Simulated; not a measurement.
**SiH− (triplet): correlated methods under varied settings at distance Si1–H2 = 1.256 Å**

Aim: run SiH− (triplet) at one geometry under a spread of methods and options, and see what each costs and gives.

Method: the settings change from run to run; program: unnamed code, Gaussian basis.

13 further runs of the same task are left out: 1 for a known fault of the program, 8 that didn't finish, 4 set aside as unsound or not needed. Runs told in other sessions of the task aren't counted.

### 1 The geometry

The geometry derives from a PBE0/def2-TZVPD stationary point (not a proven minimum). One bond is set to the value named and the two fragments are kept rigid.

2 atoms, charge -1, spin multiplicity 3.

Atoms are counted from 1 here; the program's logs count them from 0.

Bond lengths: Si1–H2 1.256 Å.

### 2 CASCI(4,5)/cc-pVDZ

The input, in.yaml:

```yaml
crystal:
  periodic: [false, false, false]
  atoms:
    - {symbol: Si, position_ang: [0.000000, 0.000000, 0.000000]}
    - {symbol: H, position_ang: [0.000000, 0.000000, 1.256000]}
basis:
  gaussian: {orbitals: cc-pVDZ}
total_charge: -1
magnetization: {spin_polarized: false, initial_magnetization: 2}
correlation: {active_space: {window: {electrons: 4, orbitals: 5}, fixed_orbitals: true}}
accuracy: high
```

Run with:

```console
> dft run in.yaml --threads 1 --pin off --events-out ev --progress --plain --max-ram 2393MiB
```

The program printed:

```text
Functional definition: HF
  name "HF"
  cite "Fock, Z. Phys. 61, 126 (1930) doi:10.1007/BF01340294"
  parent pbe
  exchange = exact_x
  correlation = 0
415 factors; integrals over basis functions are off by at most 2.6e-9 eV
mean field evaluation 1: about -7874.5068 eV, gradient 9.0e0 eV
mean field evaluation 2: about -7874.5149 eV, gradient 9.0e0 eV
mean field evaluation 4: about -7875.0283 eV, gradient 6.1e-1 eV
mean field evaluation 8: about -7875.0341 eV, gradient 1.1e-3 eV
mean field -7875.03408111 eV, -289.4021645910 hartree, gradient 2.7e-8 eV, S^2 2.000000; 0 other end points of the search recorded, 0 dependent functions left out
reference -7875.03408111 eV, -289.4021645910 hartree; 9, 7 occupied and 14, 16 virtual orbitals, 415 factors
state -7875.16564935 eV, -289.4069996345 hartree
Total energy: -7875.16564935 eV, -289.4069996345 hartree
```

Run time: 0.18 s. Hardware: 1 thread of Arm Neoverse V1, shared host.

From the report: 24 determinants; active occupations 1.99, 1.00, 1.00, 0.01, 0.00.

### 3 MRCISD+Q(6,5)/aug-cc-pVDZ

The input, in.yaml:

```yaml
crystal:
  periodic: [false, false, false]
  atoms:
    - {symbol: Si, position_ang: [0.000000, 0.000000, 0.000000]}
    - {symbol: H, position_ang: [0.000000, 0.000000, 1.256000]}
basis:
  gaussian: {orbitals: aug-cc-pVDZ, fitting: {mean_field: def2-universal-jkfit}}
total_charge: -1
magnetization: {spin_polarized: false, initial_magnetization: 2}
correlation: {method: fic_mrcisd_q, electrons: outside_noble_gas, active_space: {window: {electrons: 6, orbitals: 5}}}
scf: {lower_state_search: off}
```

Same command.

The program printed (excerpt; [...] marks lines left out):

```text
Functional definition: HF
  name "HF"
  cite "Fock, Z. Phys. 61, 126 (1930) doi:10.1007/BF01340294"
  parent pbe
[...]
146 factors; integrals over basis functions are off by at most 2.6e-1 eV
[...]
mean field -7875.46840195 eV, -289.4181255875 hartree, gradient 7.6e-7 eV, S^2 2.000000; 0 other end points of the search recorded, 0 dependent functions left out
reference -7875.46840195 eV, -289.4181255875 hartree; 9, 7 occupied and 27, 29 virtual orbitals, 146 factors
state -7875.85599695 eV, -289.4323694410 hartree
contracted CI cycle   1: correlation 0.00000000 eV, 0.0000000000 hartree, residual 1.07e1 eV
contracted CI cycle   2: correlation -2.40816550 eV, -0.0884984498 hartree, residual 1.93e0 eV
contracted CI cycle   3: correlation -2.50011011 eV, -0.0918773520 hartree, residual 4.22e-1 eV
contracted CI cycle   4: correlation -2.50553920 eV, -0.0920768673 hartree, residual 1.21e-1 eV
contracted CI cycle   5: correlation -2.50600342 eV, -0.0920939269 hartree, residual 3.63e-2 eV
contracted CI cycle   6: correlation -2.50604388 eV, -0.0920954138 hartree, residual 1.05e-2 eV
contracted CI cycle   7: correlation -2.50604720 eV, -0.0920955359 hartree, residual 3.07e-3 eV
contracted CI cycle   8: correlation -2.50604745 eV, -0.0920955453 hartree, residual 8.68e-4 eV
state -7875.85599695 eV, -289.4323694410 hartree; corrected -7878.54711960 eV, -289.5312663741 hartree
Total energy: -7878.54711960 eV, -289.5312663741 hartree
Checks for a lower state left out: stability, starts, cluster_reference, orbital_swaps, neighbouring_geometries, increment
```

Run time: 0.42 s. Hardware: 1 thread of Arm Neoverse V1, shared host.

From the report: 24 determinants; active occupations 2.00, 1.97, 1.00, 1.00, 0.03.

### 4 MRCISD+Q(relaxed)(6,5)/aug-cc-pVDZ

The input, in.yaml:

```yaml
crystal:
  periodic: [false, false, false]
  atoms:
    - {symbol: Si, position_ang: [0.000000, 0.000000, 0.000000]}
    - {symbol: H, position_ang: [0.000000, 0.000000, 1.256000]}
basis:
  gaussian: {orbitals: aug-cc-pVDZ}
total_charge: -1
magnetization: {spin_polarized: false, initial_magnetization: 2}
correlation: {method: fic_mrcisd_q_relaxed, electrons: valence, active_space: {window: {electrons: 6, orbitals: 5}, states: [{multiplicity: 3, weights: [1, 0.5, 0.5, 0.5]}, {multiplicity: 5, weights: [1]}], root: 1}}
```

Launched as before.

The program printed:

```text
Functional definition: HF
  name "HF"
  cite "Fock, Z. Phys. 61, 126 (1930) doi:10.1007/BF01340294"
  parent pbe
  exchange = exact_x
  correlation = 0
598 factors; integrals over basis functions are off by at most 1.5e-7 eV
mean field evaluation 1: about -7873.9533 eV, gradient 1.2e1 eV
mean field evaluation 2: about -7873.9537 eV, gradient 1.2e1 eV
mean field evaluation 4: about -7875.4462 eV, gradient 1.3e0 eV
mean field evaluation 8: about -7875.4681 eV, gradient 4.8e-4 eV
mean field -7875.46810987 eV, -289.4181148538 hartree, gradient 8.2e-7 eV, S^2 2.000000; 0 other end points of the search recorded, 0 dependent functions left out
reference -7875.46810987 eV, -289.4181148538 hartree; 9, 7 occupied and 27, 29 virtual orbitals, 598 factors
state -7875.11693404 eV, -289.4052093801 hartree
state -7873.64597445 eV, -289.3511526121 hartree
state -7873.61096157 eV, -289.3498659124 hartree
state -7872.50351621 eV, -289.3091680462 hartree
contracted CI cycle   1: correlation 0.00000000 eV, 0.0000000000 hartree, residual 1.15e1 eV
contracted CI cycle   2: correlation -2.91835912 eV, -0.1072477195 hartree, residual 2.59e0 eV
contracted CI cycle   3: correlation -3.11650843 eV, -0.1145295723 hartree, residual 8.54e-1 eV
contracted CI cycle   4: correlation -3.13365307 eV, -0.1151596261 hartree, residual 3.10e-1 eV
contracted CI cycle   5: correlation -3.13731640 eV, -0.1152942510 hartree, residual 1.35e-1 eV
contracted CI cycle   6: correlation -3.13805683 eV, -0.1153214615 hartree, residual 6.09e-2 eV
contracted CI cycle   7: correlation -3.13816713 eV, -0.1153255150 hartree, residual 2.24e-2 eV
contracted CI cycle   8: correlation -3.13818396 eV, -0.1153261333 hartree, residual 8.60e-3 eV
contracted CI cycle   9: correlation -3.13818649 eV, -0.1153262264 hartree, residual 3.42e-3 eV
contracted CI cycle  10: correlation -3.13818689 eV, -0.1153262411 hartree, residual 1.34e-3 eV
contracted CI cycle  11: correlation -3.13818695 eV, -0.1153262434 hartree, residual 5.20e-4 eV
state -7875.11693404 eV, -289.4052093801 hartree; corrected -7878.62143055 eV, -289.5339972513 hartree
contracted CI cycle   1: correlation 0.00000000 eV, 0.0000000000 hartree, residual 1.06e1 eV
contracted CI cycle   2: correlation -2.42276913 eV, -0.0890351234 hartree, residual 1.97e0 eV
contracted CI cycle   3: correlation -2.52752891 eV, -0.0928849742 hartree, residual 5.39e-1 eV
contracted CI cycle   4: correlation -2.53472021 eV, -0.0931492498 hartree, residual 1.74e-1 eV
contracted CI cycle   5: correlation -2.53577064 eV, -0.0931878521 hartree, residual 7.15e-2 eV
contracted CI cycle   6: correlation -2.53594726 eV, -0.0931943428 hartree, residual 2.54e-2 eV
contracted CI cycle   7: correlation -2.53597440 eV, -0.0931953401 hartree, residual 1.21e-2 eV
contracted CI cycle   8: correlation -2.53598274 eV, -0.0931956469 hartree, residual 7.81e-3 eV
contracted CI cycle   9: correlation -2.53598574 eV, -0.0931957568 hartree, residual 4.27e-3 eV
contracted CI cycle  10: correlation -2.53598645 eV, -0.0931957829 hartree, residual 1.72e-3 eV
contracted CI cycle  11: correlation -2.53598656 eV, -0.0931957870 hartree, residual 6.91e-4 eV
contracted CI cycle  12: correlation -2.53598657 eV, -0.0931957877 hartree, residual 2.91e-4 eV
contracted CI cycle  13: correlation -2.53598658 eV, -0.0931957878 hartree, residual 9.82e-5 eV
state -7873.64597445 eV, -289.3511526121 hartree; corrected -7876.40270205 eV, -289.4524604829 hartree
contracted CI cycle   1: correlation 0.00000000 eV, 0.0000000000 hartree, residual 1.06e1 eV
contracted CI cycle   2: correlation -2.44472792 eV, -0.0898420940 hartree, residual 2.10e0 eV
contracted CI cycle   3: correlation -2.58680277 eV, -0.0950632483 hartree, residual 1.56e0 eV
contracted CI cycle   4: correlation -2.71576331 eV, -0.0998024607 hartree, residual 1.69e0 eV
contracted CI cycle   5: correlation -2.52843090 eV, -0.0929181218 hartree, residual 1.06e0 eV
contracted CI cycle   6: correlation -2.55296267 eV, -0.0938196478 hartree, residual 3.41e-1 eV
contracted CI cycle   7: correlation -2.55658366 eV, -0.0939527166 hartree, residual 1.71e-1 eV
contracted CI cycle   8: correlation -2.55758182 eV, -0.0939893983 hartree, residual 8.75e-2 eV
contracted CI cycle   9: correlation -2.55809288 eV, -0.0940081795 hartree, residual 9.00e-2 eV
contracted CI cycle  10: correlation -2.55710430 eV, -0.0939718497 hartree, residual 1.82e-1 eV
contracted CI cycle  11: correlation -2.55765705 eV, -0.0939921629 hartree, residual 4.58e-2 eV
contracted CI cycle  12: correlation -2.55774108 eV, -0.0939952510 hartree, residual 2.55e-2 eV
contracted CI cycle  13: correlation -2.55776645 eV, -0.0939961835 hartree, residual 1.30e-2 eV
contracted CI cycle  14: correlation -2.55777373 eV, -0.0939964510 hartree, residual 7.75e-3 eV
contracted CI cycle  15: correlation -2.55777786 eV, -0.0939966027 hartree, residual 7.63e-3 eV
contracted CI cycle  16: correlation -2.55776869 eV, -0.0939962658 hartree, residual 1.84e-2 eV
contracted CI cycle  17: correlation -2.55777346 eV, -0.0939964411 hartree, residual 4.21e-3 eV
contracted CI cycle  18: correlation -2.55777429 eV, -0.0939964715 hartree, residual 2.38e-3 eV
contracted CI cycle  19: correlation -2.55777460 eV, -0.0939964827 hartree, residual 1.54e-3 eV
contracted CI cycle  20: correlation -2.55777469 eV, -0.0939964862 hartree, residual 1.08e-3 eV
contracted CI cycle  21: correlation -2.55777473 eV, -0.0939964878 hartree, residual 6.68e-4 eV
state -7873.61096157 eV, -289.3498659124 hartree; corrected -7876.39365019 eV, -289.4521278330 hartree
contracted CI cycle   1: correlation 0.00000000 eV, 0.0000000000 hartree, residual 1.06e1 eV
contracted CI cycle   2: correlation -2.55277176 eV, -0.0938126317 hartree, residual 2.56e0 eV
contracted CI cycle   3: correlation -3.02329933 eV, -0.1111042013 hartree, residual 4.29e0 eV
contracted CI cycle   4: correlation -2.37176605 eV, -0.0871607946 hartree, residual 3.37e0 eV
contracted CI cycle   5: correlation -2.75155443 eV, -0.1011177604 hartree, residual 1.48e0 eV
contracted CI cycle   6: correlation -2.84116996 eV, -0.1044110704 hartree, residual 8.28e-1 eV
contracted CI cycle   7: correlation -2.97730077 eV, -0.1094137852 hartree, residual 2.92e0 eV
contracted CI cycle   8: correlation -2.80470310 eV, -0.1030709379 hartree, residual 9.92e-1 eV
contracted CI cycle   9: correlation -2.89711596 eV, -0.1064670480 hartree, residual 8.99e-1 eV
contracted CI cycle  10: correlation -2.92266128 eV, -0.1074058209 hartree, residual 3.88e-1 eV
contracted CI cycle  11: correlation -2.93254934 eV, -0.1077692005 hartree, residual 5.52e-1 eV
contracted CI cycle  12: correlation -2.92171211 eV, -0.1073709396 hartree, residual 4.15e-1 eV
contracted CI cycle  13: correlation -2.92745079 eV, -0.1075818322 hartree, residual 1.55e-1 eV
contracted CI cycle  14: correlation -2.92813312 eV, -0.1076069074 hartree, residual 6.48e-2 eV
contracted CI cycle  15: correlation -2.92856474 eV, -0.1076227691 hartree, residual 1.35e-1 eV
contracted CI cycle  16: correlation -2.92811904 eV, -0.1076063901 hartree, residual 5.58e-2 eV
contracted CI cycle  17: correlation -2.92827278 eV, -0.1076120400 hartree, residual 3.70e-2 eV
contracted CI cycle  18: correlation -2.92831485 eV, -0.1076135860 hartree, residual 1.88e-2 eV
contracted CI cycle  19: correlation -2.92836661 eV, -0.1076154879 hartree, residual 4.86e-2 eV
contracted CI cycle  20: correlation -2.92830949 eV, -0.1076133889 hartree, residual 2.08e-2 eV
contracted CI cycle  21: correlation -2.92833691 eV, -0.1076143965 hartree, residual 1.85e-2 eV
contracted CI cycle  22: correlation -2.92835121 eV, -0.1076149220 hartree, residual 1.19e-2 eV
contracted CI cycle  23: correlation -2.92836387 eV, -0.1076153874 hartree, residual 1.83e-2 eV
contracted CI cycle  24: correlation -2.92834222 eV, -0.1076145919 hartree, residual 2.17e-2 eV
contracted CI cycle  25: correlation -2.92835980 eV, -0.1076152376 hartree, residual 9.74e-3 eV
contracted CI cycle  26: correlation -2.92836295 eV, -0.1076153534 hartree, residual 4.33e-3 eV
contracted CI cycle  27: correlation -2.92836415 eV, -0.1076153974 hartree, residual 5.20e-3 eV
contracted CI cycle  28: correlation -2.92835911 eV, -0.1076152124 hartree, residual 1.85e-2 eV
contracted CI cycle  29: correlation -2.92836390 eV, -0.1076153883 hartree, residual 3.27e-3 eV
contracted CI cycle  30: correlation -2.92836425 eV, -0.1076154011 hartree, residual 1.58e-3 eV
contracted CI cycle  31: correlation -2.92836439 eV, -0.1076154063 hartree, residual 1.51e-3 eV
contracted CI cycle  32: correlation -2.92836512 eV, -0.1076154334 hartree, residual 9.12e-3 eV
contracted CI cycle  33: correlation -2.92836438 eV, -0.1076154059 hartree, residual 1.07e-3 eV
contracted CI cycle  34: correlation -2.92836440 eV, -0.1076154069 hartree, residual 4.33e-4 eV
contracted CI cycle  35: correlation -2.92836441 eV, -0.1076154073 hartree, residual 3.06e-4 eV
contracted CI cycle  36: correlation -2.92836434 eV, -0.1076154046 hartree, residual 4.48e-3 eV
contracted CI cycle  37: correlation -2.92836441 eV, -0.1076154073 hartree, residual 2.13e-4 eV
contracted CI cycle  38: correlation -2.92836441 eV, -0.1076154073 hartree, residual 7.68e-5 eV
contracted CI cycle  39: correlation -2.92836441 eV, -0.1076154073 hartree, residual 6.37e-5 eV
contracted CI cycle  40: correlation -2.92836441 eV, -0.1076154073 hartree, residual 1.81e-4 eV
contracted CI cycle  41: correlation -2.92836441 eV, -0.1076154073 hartree, residual 4.03e-5 eV
state -7872.50351621 eV, -289.3091680462 hartree; corrected -7875.87926687 eV, -289.4332245949 hartree
state -7872.74464015 eV, -289.3180291876 hartree
contracted CI cycle   1: correlation -0.00000000 eV, -0.0000000000 hartree, residual 9.76e0 eV
contracted CI cycle   2: correlation -2.08472519 eV, -0.0766122378 hartree, residual 1.70e0 eV
contracted CI cycle   3: correlation -2.17081825 eV, -0.0797760991 hartree, residual 6.07e-1 eV
contracted CI cycle   4: correlation -2.18064092 eV, -0.0801370758 hartree, residual 1.82e-1 eV
contracted CI cycle   5: correlation -2.18193855 eV, -0.0801847628 hartree, residual 6.24e-2 eV
contracted CI cycle   6: correlation -2.18209169 eV, -0.0801903907 hartree, residual 2.33e-2 eV
contracted CI cycle   7: correlation -2.18211309 eV, -0.0801911771 hartree, residual 1.02e-2 eV
contracted CI cycle   8: correlation -2.18211695 eV, -0.0801913187 hartree, residual 3.68e-3 eV
contracted CI cycle   9: correlation -2.18211741 eV, -0.0801913355 hartree, residual 1.24e-3 eV
contracted CI cycle  10: correlation -2.18211745 eV, -0.0801913374 hartree, residual 4.00e-4 eV
state -7872.74464015 eV, -289.3180291876 hartree; corrected -7875.09395025 eV, -289.4043647411 hartree
Total energy: -7876.40270205 eV, -289.4524604829 hartree
```

Run time: 2.6 s. Hardware: 1 thread of Arm Neoverse V1, shared host.

From the report: 100 determinants; active occupations (of the averaged states) 2.00, 1.55, 0.96, 0.86, 0.62.

[end of part 1 of 2]
